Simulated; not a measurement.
System: chalcopyrite CdSnP2. Method: r²SCAN+rVV10 (PAW).

Numerical settings: plane-wave cutoff 560 eV, 8×8×8 k mesh, Fermi–Dirac smearing 0.01 eV, scalar-relativistic PAW data made under PBE.

Cell (relaxed at this level):

```cif
data_Cd4P8Sn4
_chemical_formula_sum 'Cd4 Sn4 P8'
_space_group_name_H-M_alt 'I-42d'
_space_group_IT_number 122
_space_group_name_Hall 'I -4 2bw'
_cell_length_a 5.91009
_cell_length_b 5.91009
_cell_length_c 11.55501
_cell_angle_alpha 90.000
_cell_angle_beta 90.000
_cell_angle_gamma 90.000
loop_
_atom_site_label
_atom_site_type_symbol
_atom_site_symmetry_multiplicity
_atom_site_Wyckoff_symbol
_atom_site_fract_x
_atom_site_fract_y
_atom_site_fract_z
_atom_site_occupancy
Cd1 Cd 4 a 0.00000 0.00000 0.00000 1
Sn1 Sn 4 b 0.00000 0.00000 0.50000 1
P1 P 8 d 0.25704 0.25000 0.12500 1
```
(The calculation used a cell of 8 atoms; values per cell refer to that cell.)

Q: Predict the bulk modulus B0, band gap and pressure derivative B′ of the bulk modulus.

A: 
- bulk modulus B0: 67.5 GPa
- band gap: 0.81 eV
- pressure derivative B′ of the bulk modulus: 4.6

Measured, for comparison: band gap 1.17 eV (temperature not stated, not corrected to a static lattice, direct or pseudo-direct at Γ; as tabulated in Ghosh et al. (2024), arXiv:2401.16805).

Note: the relaxation could not lower the start's symmetry, so the cell can be a saddle point above a distorted one; the bulk modulus comes from volumes at which shape and atoms were relaxed.

Spin–orbit coupling is not included.

The computed numbers hold no vibrational or temperature effects.

The result took very roughly 40 core-minutes.
